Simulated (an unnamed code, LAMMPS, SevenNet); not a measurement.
# Rutile GeO2: properties by level of theory

Reference values: lattice constant a 4.397 Å (measured, temperature not stated, not corrected to a static lattice; as tabulated in Saito and Ono (2011), arXiv:1008.4998); lattice parameter c 2.862 Å (measured, room temperature, not corrected to a static lattice; as tabulated in Hiroi (2015), arXiv:1503.02262).

```json
[
 {"level (code)": "ionic model woodley1999 (rigid ions, LAMMPS)", "lattice constant a (Å)": "4.306", "lattice parameter c (Å)": "2.971"},
 {"level (code)": "SevenNet-l3i5", "lattice constant a (Å)": "4.480", "lattice parameter c (Å)": "2.908"},
 {"level (code)": "PBE-D3(BJ) (unnamed code)", "lattice constant a (Å)": "4.453", "lattice parameter c (Å)": "2.899"},
 {"level (code)": "rVV10 (unnamed code)", "lattice constant a (Å)": "4.496", "lattice parameter c (Å)": "2.933"},
 {"level (code)": "r²SCAN-D4 (unnamed code)", "lattice constant a (Å)": "4.398", "lattice parameter c (Å)": "2.867"},
 {"level (code)": "HSE06 (unnamed code)", "lattice constant a (Å)": "4.408", "lattice parameter c (Å)": "2.862"}
]
```

Differences from the reference values (errors of the level alone only where the reference is corrected to a static lattice):

```json
[
 {"level": "ionic model woodley1999", "lattice constant a (%)": "-2.07", "lattice parameter c (%)": "+3.81"},
 {"level": "SevenNet-l3i5", "lattice constant a (%)": "+1.89", "lattice parameter c (%)": "+1.61"},
 {"level": "PBE-D3(BJ)", "lattice constant a (%)": "+1.27", "lattice parameter c (%)": "+1.29"},
 {"level": "rVV10", "lattice constant a (%)": "+2.25", "lattice parameter c (%)": "+2.48"},
 {"level": "r²SCAN-D4", "lattice constant a (%)": "+0.02", "lattice parameter c (%)": "+0.17"},
 {"level": "HSE06", "lattice constant a (%)": "+0.25", "lattice parameter c (%)": "0.00"}
]
```

Nearest: lattice constant a, not ranked (reference at room or unstated temperature); lattice parameter c, not ranked (reference at room or unstated temperature).

Empirical potentials (ionic model woodley1999) are fitted to chosen data: where that held the value shown, agreement is built in, and what lay outside the fit can be far off. Machine-learned potentials (SevenNet-l3i5) are trained on DFT data: a solid inside that data is no test of them.

The unnamed code's density-functional and Hartree–Fock values are scalar-relativistic unless marked +SOC, with PAW data made under PBE.

Differences are worked out from the printed values.

The unnamed code is a program for electronic structure.
